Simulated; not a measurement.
# Property card for TiSe2

TiSe₂:
```
CELL_PARAMETERS angstrom
      3.54192     0.00000     0.00000
     -1.77096     3.06739     0.00000
      0.00000     0.00000     6.69838
ATOMIC_POSITIONS crystal
  Ti 0.00000 0.00000 0.00000
  Se 0.33333 0.66667 0.23101
  Se 0.66667 0.33333 0.76899
```

Space group P-3m1 (No. 164), CdI2 type; conventional cell a = b = 3.542 Å, c = 6.698 Å, α = β = 90.00°, γ = 120.00°.

Method: plane-wave PAW PBE. Structure relaxed to zero pressure with the same functional. Other levels are named where they apply.

Cell and energy:

```
Item                                                          Result
-----------------------------------------------------  -------------
Volume per atom                                             24.26 Å³
Density                                                   4.70 g/cm³
Formation energy from the elements (no fitted shifts)  -1.12 eV/atom
```

Electronic structure:

```
Quantity                                                                     Value
------------------------------------  --------------------------------------------
Electronic character                                             metallic (no gap)
Density of states at the Fermi level  0.29 states/eV per atom (mean over ±0.08 eV)
```

Measured values beside these (the calculation is for a static lattice, so differences also hold thermal and zero-point effects unless the basis says static lattice):

| quantity | measured | PBE | basis and source |
|---|---|---|---|
| a (Å) | 3.536 | 3.542 | temperature not stated; as given in Torbjörn Björkman, The Journal of Chemical Physics (2014), arXiv:1406.2436 |
| c (Å) | 5.996 | 6.698 | temperature not stated; as given in Torbjörn Björkman, The Journal of Chemical Physics (2014), arXiv:1406.2436 |

The PBE relaxation kept the symmetry of its start. No spin polarisation was allowed. A crystal of weakly bound layers computed without a dispersion correction: the cell and the soft elastic constants depend strongly on that. The references are the lowest solids computed at this level, not always the standard phases. Scalar-relativistic: spin–orbit coupling is off unless named, which matters more the heavier the elements.

Potentials: the later of the program's two PAW sets.
